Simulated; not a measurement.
# CH5 (doublet): one geometry, many settings at distance C1–H5 along a hydrogen transfer = 1.169 Å

Aim: run CH5 (doublet) at one geometry under a spread of methods and options, and see what each costs and gives.

The runs use an electronic-structure code, Gaussian basis; the settings change from run to run.

3 further runs of the same task are left out: 3 that didn't finish.

### 1 The system

The geometry derives from fragments relaxed apart (PBE0/def2-TZVP) and kept rigid, so it is no stationary point. A hydrogen atom is moved between rigid fragments.

6 atoms, charge 0, spin multiplicity 2.

Atoms are counted from 1 here; the program's logs count them from 0.

Bond lengths: C1–H2 1.090 Å, C1–H3 1.090 Å, C1–H4 1.090 Å, C1–H5 1.169 Å. Angles: H2–C1–H3 109.5°, H2–C1–H4 109.5°, H2–C1–H5 109.5°, H3–C1–H4 109.5°, H3–C1–H5 109.5°, H4–C1–H5 109.5°.

### 2 CCSDT(Q) on ROHF/STO-3G

in.yaml

```yaml
crystal:
  periodic: [false, false, false]
  atoms:
    - {symbol: C, position_ang: [-0.129663, 0.000000, 0.000000]}
    - {symbol: H, position_ang: [-0.492868, 1.027301, 0.000000]}
    - {symbol: H, position_ang: [-0.492868, -0.513650, 0.889668]}
    - {symbol: H, position_ang: [-0.492868, -0.513650, -0.889669]}
    - {symbol: H, position_ang: [1.039337, 0.000000, 0.000000]}
    - {symbol: H, position_ang: [1.984337, 0.000000, 0.000000]}
basis:
  gaussian: {orbitals: STO-3G, point_charges: [{charge: -0.50, position_ang: [6.470, 0.647, 0.083]}]}
magnetization: {spin_polarized: false, initial_magnetization: 1}
correlation: {method: ccsdt_q, electrons: valence}
accuracy: high
```

Command:

```
$ dft run in.yaml --threads 1 --pin off --events-out ev --progress --plain --max-ram 2393MiB
```

Output, cut to the lines that bear on the results:

```text
Functional definition: HF
  name "HF"
  cite "Fock, Z. Phys. 61, 126 (1930) doi:10.1007/BF01340294"
  parent pbe
[...]
143 factors; integrals over basis functions are off by at most 1.2e-8 eV
[...]
mean field -1092.45417186 eV, -40.1469503238 hartree, gradient 2.8e-8 eV, S^2 0.750000; 0 other end points of the search recorded, 0 dependent functions left out
1 core orbitals not correlated: weight in the atoms' cores, before any rotation towards them, 1.000 or more for the frozen orbitals, at most 0.000 for the correlated occupied ones
reference -1092.45417186 eV, -40.1469503238 hartree; 5, 4 occupied and 4, 5 virtual orbitals, 143 factors
second order -1.63363296 eV of doubles, -0.09708585 eV of singles
cycle   1  -2.18352472 eV  change   -4.5e-1 eV  update   4.9e-2
[...]
cycle  18  -2.44894944 eV  change   -1.1e-9 eV  update  6.8e-10
perturbative correction -0.00140223 eV, -0.0000515311 hartree
Total energy: -1094.90452354 eV, -40.2369990870 hartree
```

Run time: 0.45 s. Hardware: 1 thread of Arm Neoverse V1, shared host.

From the report: correlation -2.4504 eV; T1 0.019; largest double amplitude 0.09.

### 3 CCSD(T) on ROHF/6-31G

in.yaml: that of step 2 with these lines changed.

```diff
@@ -10,5 +10,4 @@
 basis:
-  gaussian: {orbitals: STO-3G, point_charges: [{charge: -0.50, position_ang: [6.470, 0.647, 0.083]}]}
+  gaussian: {orbitals: 6-31G}
 magnetization: {spin_polarized: false, initial_magnetization: 1}
-correlation: {method: ccsdt_q, electrons: valence}
-accuracy: high
+correlation: {method: ccsd_t, electrons: valence, diis_vectors: 4}
```

Launched as before.

Output, cut to the lines that bear on the results:

```text
Functional definition: HF
  name "HF"
  cite "Fock, Z. Phys. 61, 126 (1930) doi:10.1007/BF01340294"
  parent pbe
[...]
287 factors; integrals over basis functions are off by at most 5.2e-4 eV
[...]
mean field -1105.66044769 eV, -40.6322720090 hartree, gradient 7.7e-6 eV, S^2 0.750000; 1 other end points of the search recorded, 0 dependent functions left out
[...]
1 core orbitals not correlated: weight in the atoms' cores, before any rotation towards them, 1.000 or more for the frozen orbitals, at most 0.000 for the correlated occupied ones
reference -1105.66044769 eV, -40.6322720090 hartree; 5, 4 occupied and 13, 14 virtual orbitals, 287 factors
second order -2.87597728 eV of doubles, -0.08913501 eV of singles
cycle   1  -3.35139779 eV  change   -3.8e-1 eV  update   4.5e-2
[...]
cycle  10  -3.54600684 eV  change    1.3e-6 eV  update   2.8e-6
perturbative correction -0.05284422 eV, -0.0019419892 hartree
Total energy: -1109.25929875 eV, -40.7645273459 hartree
```

Run time: 0.36 s. Hardware: 1 thread of Arm Neoverse V1, shared host.

From the report: correlation -3.5989 eV; T1 0.018; largest double amplitude 0.06.

### 4 MRCISD+Q(1,4)/6-31G

in.yaml: that of step 3 with these lines changed.

```diff
@@ -12,2 +12,3 @@
 magnetization: {spin_polarized: false, initial_magnetization: 1}
-correlation: {method: ccsd_t, electrons: valence, diis_vectors: 4}
+correlation: {method: fic_mrcisd_q, electrons: outside_noble_gas, active_space: {window: {electrons: 1, orbitals: 4}}}
+accuracy: high
```

Launched as before.

Output, cut to the lines that bear on the results:

```text
Functional definition: HF
  name "HF"
  cite "Fock, Z. Phys. 61, 126 (1930) doi:10.1007/BF01340294"
  parent pbe
[...]
467 factors; integrals over basis functions are off by at most 2.3e-9 eV
[...]
mean field -1105.66050898 eV, -40.6322742613 hartree, gradient 2.2e-8 eV, S^2 0.750000; 0 other end points of the search recorded, 0 dependent functions left out
reference -1105.66050898 eV, -40.6322742613 hartree; 6, 5 occupied and 13, 14 virtual orbitals, 467 factors
state -1105.66050898 eV, -40.6322742613 hartree
contracted CI cycle   1: correlation 0.00000000 eV, 0.0000000000 hartree, residual 1.49e1 eV
contracted CI cycle   2: correlation -3.23943915 eV, -0.1190471932 hartree, residual 2.63e0 eV
contracted CI cycle   3: correlation -3.37197734 eV, -0.1239178816 hartree, residual 6.60e-1 eV
contracted CI cycle   4: correlation -3.38130512 eV, -0.1242606714 hartree, residual 1.57e-1 eV
contracted CI cycle   5: correlation -3.38186324 eV, -0.1242811819 hartree, residual 4.65e-2 eV
contracted CI cycle   6: correlation -3.38191472 eV, -0.1242830736 hartree, residual 1.41e-2 eV
contracted CI cycle   7: correlation -3.38191920 eV, -0.1242832382 hartree, residual 4.02e-3 eV
contracted CI cycle   8: correlation -3.38191958 eV, -0.1242832522 hartree, residual 1.18e-3 eV
contracted CI cycle   9: correlation -3.38191961 eV, -0.1242832533 hartree, residual 3.04e-4 eV
contracted CI cycle  10: correlation -3.38191961 eV, -0.1242832534 hartree, residual 8.42e-5 eV
contracted CI cycle  11: correlation -3.38191961 eV, -0.1242832534 hartree, residual 2.25e-5 eV
contracted CI cycle  12: correlation -3.38191961 eV, -0.1242832534 hartree, residual 5.52e-6 eV
contracted CI cycle  13: correlation -3.38191961 eV, -0.1242832534 hartree, residual 1.18e-6 eV
state -1105.66050898 eV, -40.6322742613 hartree; corrected -1109.24631870 eV, -40.7640503381 hartree
WARN: 3 active orbitals are nearly empty or full. The corrections depend on them more than the energy does, and are more stable in an active space without them
Total energy: -1109.24631870 eV, -40.7640503381 hartree
```

It took 0.63 s on 1 thread of Arm Neoverse V1, shared host.

From the report: 3 determinants; active occupations 1.00, 0.00, 0.00, 0.00. The report marks this result as in doubt.

### 5 BCCD(T)/6-31G

in.yaml: that of step 4 with these lines changed.

```diff
@@ -11,4 +11,5 @@
   gaussian: {orbitals: 6-31G}
-magnetization: {spin_polarized: false, initial_magnetization: 1}
-correlation: {method: fic_mrcisd_q, electrons: outside_noble_gas, active_space: {window: {electrons: 1, orbitals: 4}}}
-accuracy: high
+magnetization: {spin_polarized: true, initial_magnetization: 1}
+hamiltonian: {xc: {name: PBE}}
+correlation: {method: bccd_t, electrons: outside_noble_gas}
+output: {forces: true}
```

Launched as before.

Output, cut to the lines that bear on the results:

```text
Functional definition: PBE
  name "PBE"
  cite "Perdew, Burke & Ernzerhof, Phys. Rev. Lett. 77, 3865 (1996) doi:10.1103/PhysRevLett.77.3865"
  parent pbe
[...]
287 factors; integrals over basis functions are off by at most 5.2e-4 eV
[...]
mean field -1113.42775040 eV, -40.9177151186 hartree, gradient 8.2e-6 eV, S^2 0.752917; 0 other end points of the search recorded, 0 dependent functions left out
1 core orbitals not correlated: weight in the atoms' cores, before any rotation towards them, 1.000 or more for the frozen orbitals, at most 0.000 for the correlated occupied ones
reference -1105.67071035 eV, -40.6326491548 hartree; 5, 4 occupied and 13, 14 virtual orbitals, 287 factors
second order -2.88175946 eV of doubles, -0.10840672 eV of singles
cycle   1  -3.33446228 eV  change   -3.5e-1 eV  update   4.7e-2
[...]
cycle   9  -3.51412369 eV  change   -1.3e-7 eV  update   4.8e-6
perturbative correction -0.05270310 eV, -0.0019368031 hartree
[...]
Total energy: -1109.23753713 eV, -40.7637276214 hartree
Atom 0 at    -0.129663     0.000000     0.000000 Å, force    -1.375571     0.000017     0.000000 eV/Å
Atom 1 at    -0.492868     1.027301     0.000000 Å, force     0.084907     0.459833    -0.000000 eV/Å
Atom 2 at    -0.492868    -0.513650     0.889668 Å, force     0.084902    -0.229925     0.398238 eV/Å
Atom 3 at    -0.492868    -0.513650    -0.889669 Å, force     0.084902    -0.229925    -0.398238 eV/Å
Atom 4 at     1.039337     0.000000     0.000000 Å, force    -1.054934    -0.000000     0.000000 eV/Å
Atom 5 at     1.984337     0.000000     0.000000 Å, force     2.175795     0.000000    -0.000000 eV/Å
Dipole moment:    -0.139851    -0.000000    -0.000000 e Å
```

Run time: 1.4 s. Hardware: 1 thread of Arm Neoverse V1, shared host.

From the report: ⟨S²⟩ of the determinant 0.753 (pure doublet: 0.75); correlation -3.5668 eV; largest double amplitude 0.05.

### 6 CCSDT/6-31G

in.yaml: that of step 5 with these lines changed.

```diff
@@ -11,5 +11,6 @@
   gaussian: {orbitals: 6-31G}
-magnetization: {spin_polarized: true, initial_magnetization: 1}
+magnetization: {spin_polarized: false, initial_magnetization: 1}
 hamiltonian: {xc: {name: PBE}}
-correlation: {method: bccd_t, electrons: outside_noble_gas}
+correlation: {method: ccsdt, electrons: valence}
+scf: {lower_state_search: off}
 output: {forces: true}
```

Same command.

Output, cut to the lines that bear on the results:

```text
Functional definition: PBE
  name "PBE"
  cite "Perdew, Burke & Ernzerhof, Phys. Rev. Lett. 77, 3865 (1996) doi:10.1103/PhysRevLett.77.3865"
  parent pbe
[...]
441 factors; integrals over basis functions are off by at most 2.5e-7 eV
[...]
mean field -1113.39801287 eV, -40.9166222848 hartree, gradient 5.9e-6 eV, S^2 0.750000; 0 other end points of the search recorded, 0 dependent functions left out
1 core orbitals not correlated: weight in the atoms' cores, before any rotation towards them, 1.000 or more for the frozen orbitals, at most 0.000 for the correlated occupied ones
reference -1105.54747985 eV, -40.6281205175 hartree; 5, 4 occupied and 13, 14 virtual orbitals, 441 factors
second order -2.92443555 eV of doubles, -0.17949468 eV of singles
cycle   1  -3.45161516 eV  change   -3.5e-1 eV  update   4.9e-2
[...]
cycle  13  -3.69742727 eV  change    2.7e-7 eV  update   1.9e-7
[...]
Total energy: -1109.24490712 eV, -40.7639984633 hartree
Atom 0 at    -0.129663     0.000000     0.000000 Å, force    -1.379545     0.000017     0.000000 eV/Å
Atom 1 at    -0.492868     1.027301     0.000000 Å, force     0.084161     0.462812    -0.000000 eV/Å
Atom 2 at    -0.492868    -0.513650     0.889668 Å, force     0.084156    -0.231414     0.400819 eV/Å
Atom 3 at    -0.492868    -0.513650    -0.889669 Å, force     0.084156    -0.231414    -0.400819 eV/Å
Atom 4 at     1.039337     0.000000     0.000000 Å, force    -1.047089    -0.000000    -0.000000 eV/Å
Atom 5 at     1.984337     0.000000     0.000000 Å, force     2.174162     0.000000     0.000000 eV/Å
Dipole moment:    -0.139957    -0.000000     0.000000 e Å
Checks for a lower state left out: starts, cluster_reference, orbital_swaps, neighbouring_geometries, increment
```

Wall time 4 s (1 thread of Arm Neoverse V1, shared host).

From the report: correlation -3.6974 eV; T1 0.018; largest double amplitude 0.06. The orbitals are Kohn-Sham ones, so correlation energy and T1 don't compare with those on Hartree-Fock orbitals.

### 7 MP2 on ROHF/def2-mTZVP

in.yaml: that of step 6 with these lines changed.

```diff
@@ -10,7 +10,4 @@
 basis:
-  gaussian: {orbitals: 6-31G}
+  gaussian: {orbitals: def2-mTZVP}
 magnetization: {spin_polarized: false, initial_magnetization: 1}
-hamiltonian: {xc: {name: PBE}}
-correlation: {method: ccsdt, electrons: valence}
-scf: {lower_state_search: off}
-output: {forces: true}
+correlation: {method: mp2, electrons: outside_noble_gas}
```

Same command.

Output:

```text
Functional definition: HF
  name "HF"
  cite "Fock, Z. Phys. 61, 126 (1930) doi:10.1007/BF01340294"
  parent pbe
  exchange = exact_x
  correlation = 0
358 factors; integrals over basis functions are off by at most 1.1e-3 eV
mean field evaluation 1: about -1104.9914 eV, gradient 2.0e1 eV
mean field evaluation 2: about -1104.9924 eV, gradient 2.0e1 eV
mean field evaluation 4: about -1106.3086 eV, gradient 2.4e0 eV
mean field evaluation 8: about -1106.3697 eV, gradient 4.2e-3 eV
mean field -1106.36967400 eV, -40.6583355950 hartree, gradient 6.1e-6 eV, S^2 0.750000; 0 other end points of the search recorded, 0 dependent functions left out
mean field evaluation 16: about -1106.4947 eV, gradient 2.0e0 eV
1 core orbitals not correlated: weight in the atoms' cores, before any rotation towards them, 1.000 or more for the frozen orbitals, at most 0.000 for the correlated occupied ones
reference -1106.36967400 eV, -40.6583355950 hartree; 5, 4 occupied and 28, 29 virtual orbitals, 358 factors
second order -4.08900465 eV of doubles, -0.09226564 eV of singles
Total energy: -1110.55094429 eV, -40.8119944441 hartree
```

It took 0.18 s on 1 thread of Arm Neoverse V1, shared host.

### 8 CCSDT(Q)/B/6-31G

in.yaml: that of step 7 with these lines changed.

```diff
@@ -10,4 +10,5 @@
 basis:
-  gaussian: {orbitals: def2-mTZVP}
+  gaussian: {orbitals: 6-31G}
 magnetization: {spin_polarized: false, initial_magnetization: 1}
-correlation: {method: mp2, electrons: outside_noble_gas}
+hamiltonian: {xc: {name: PBE}, pseudopotentials: {relativity: scalar}}
+correlation: {method: ccsdt_q_b, electrons: all}
```

The command is unchanged.

Output, cut to the lines that bear on the results:

```text
Functional definition: PBE
  name "PBE"
  cite "Perdew, Burke & Ernzerhof, Phys. Rev. Lett. 77, 3865 (1996) doi:10.1103/PhysRevLett.77.3865"
  parent pbe
[...]
441 factors; integrals over basis functions are off by at most 2.5e-7 eV
[...]
mean field -1113.78360529 eV, -40.9307925448 hartree, gradient 5.9e-6 eV, S^2 0.750000; 0 other end points of the search recorded, 0 dependent functions left out
[...]
reference -1105.93249097 eV, -40.6422694153 hartree; 6, 5 occupied and 13, 14 virtual orbitals, 441 factors
second order -2.96105316 eV of doubles, -0.19999431 eV of singles
cycle   1  -3.50604453 eV  change   -3.5e-1 eV  update   4.8e-2
[...]
cycle  13  -3.75192790 eV  change    1.9e-7 eV  update   1.9e-7
perturbative correction -0.00315102 eV, -0.0001157977 hartree
Total energy: -1109.68756989 eV, -40.7802660201 hartree
Relativity: scalar
```

Wall time 3.9 s (1 thread of Arm Neoverse V1, shared host).

From the report: correlation -3.7551 eV; T1 0.016; largest double amplitude 0.06. The orbitals are Kohn-Sham ones, so correlation energy and T1 don't compare with those on Hartree-Fock orbitals.

### 9 CCSDT on UHF/def2-mTZVP

in.yaml: that of step 8 with these lines changed.

```diff
@@ -10,5 +10,6 @@
 basis:
-  gaussian: {orbitals: 6-31G}
-magnetization: {spin_polarized: false, initial_magnetization: 1}
-hamiltonian: {xc: {name: PBE}, pseudopotentials: {relativity: scalar}}
-correlation: {method: ccsdt_q_b, electrons: all}
+  gaussian: {orbitals: def2-mTZVP}
+magnetization: {spin_polarized: true, initial_magnetization: 1}
+hamiltonian: {pseudopotentials: {relativity: scalar}}
+correlation: {method: ccsdt, electrons: outside_noble_gas, diis_vectors: 4}
+output: {forces: true}
```

Same command.

Output, cut to the lines that bear on the results:

```text
Functional definition: HF
  name "HF"
  cite "Fock, Z. Phys. 61, 126 (1930) doi:10.1007/BF01340294"
  parent pbe
[...]
613 factors; integrals over basis functions are off by at most 2.2e-7 eV
[...]
mean field -1106.93309861 eV, -40.6790410678 hartree, gradient 1.5e-6 eV, S^2 0.769809; 0 other end points of the search recorded, 0 dependent functions left out
1 core orbitals not correlated: weight in the atoms' cores, before any rotation towards them, 1.000 or more for the frozen orbitals, at most 0.000 for the correlated occupied ones
reference -1106.93309861 eV, -40.6790410678 hartree; 5, 4 occupied and 28, 29 virtual orbitals, 613 factors
second order -3.98458097 eV of doubles, -0.00000000 eV of singles
cycle   1  -4.39367162 eV  change   -4.1e-1 eV  update   5.9e-2
[...]
cycle  15  -4.74740331 eV  change    3.4e-8 eV  update   2.8e-7
[...]
Total energy: -1111.68050192 eV, -40.8535049214 hartree
Relativity: scalar
Atom 0 at    -0.129663     0.000000     0.000000 Å, force    -1.379168     0.000016     0.000000 eV/Å
Atom 1 at    -0.492868     1.027301     0.000000 Å, force     0.190319     0.131341    -0.000000 eV/Å
Atom 2 at    -0.492868    -0.513650     0.889668 Å, force     0.190314    -0.065678     0.113755 eV/Å
Atom 3 at    -0.492868    -0.513650    -0.889669 Å, force     0.190314    -0.065678    -0.113755 eV/Å
Atom 4 at     1.039337     0.000000     0.000000 Å, force    -1.370825    -0.000000    -0.000000 eV/Å
Atom 5 at     1.984337     0.000000     0.000000 Å, force     2.179046     0.000000     0.000000 eV/Å
Dipole moment:    -0.151553    -0.000000     0.000000 e Å
```

It took 32 s on 1 thread of Arm Neoverse V1, shared host; peak memory 0.53 GiB.

From the report: ⟨S²⟩ of the determinant 0.770 (pure doublet: 0.75); correlation -4.7474 eV; T1 0.011; largest double amplitude 0.04.

### 10 The runs in one table

Where basis and cores are those of an earlier FCI/6-31G run (-1109.2696 eV), and the state is the same kind, the miss against it is given. † marks a result that the program doubts.

| level | correlated | functions | energy (eV) | from FCI (meV) | time |
| --- | --- | --- | --- | --- | --- |
| CCSDT(Q) on ROHF/STO-3G (beside a point charge) | valence | 10 | -1094.9045 |  | 0.45 s |
| CCSD(T) on ROHF/6-31G | valence | 19 | -1109.2593 | 10.3 | 0.36 s |
| MRCISD+Q(1,4)/6-31G † | outside noble gas | 19 | -1109.2463 | 23.3 | 0.63 s |
| BCCD(T)/6-31G (on PBE orbitals) | outside noble gas | 19 | -1109.2375 | 32.1 | 1.4 s |
| CCSDT/6-31G (on PBE orbitals) | valence | 19 | -1109.2449 | 24.7 | 4 s |
| MP2 on ROHF/def2-mTZVP | outside noble gas | 34 | -1110.5509 |  | 0.18 s |
| CCSDT(Q)/B/6-31G (on PBE orbitals, relativity set) | all | 19 | -1109.6876 |  | 3.9 s |
| CCSDT on UHF/def2-mTZVP (relativity set) | outside noble gas | 34 | -1111.6805 |  | 32 s |

### 11 Results

```
quantity                                           value
    runs                                               8
quickest                  MP2 on ROHF/def2-mTZVP, 0.18 s
 slowest  CCSDT on UHF/def2-mTZVP (relativity set), 32 s
```

Total energies in different bases, with other cores or another treatment of relativity can't be set against each other. CCSDT on UHF/def2-mTZVP (relativity set) took 175 times as long as MP2 on ROHF/def2-mTZVP; the jobs differ in more than the method. Among the correlated runs with a miss given, it spans +10 to +32 meV. Cores frozen from Kohn-Sham orbitals shift the total energy.
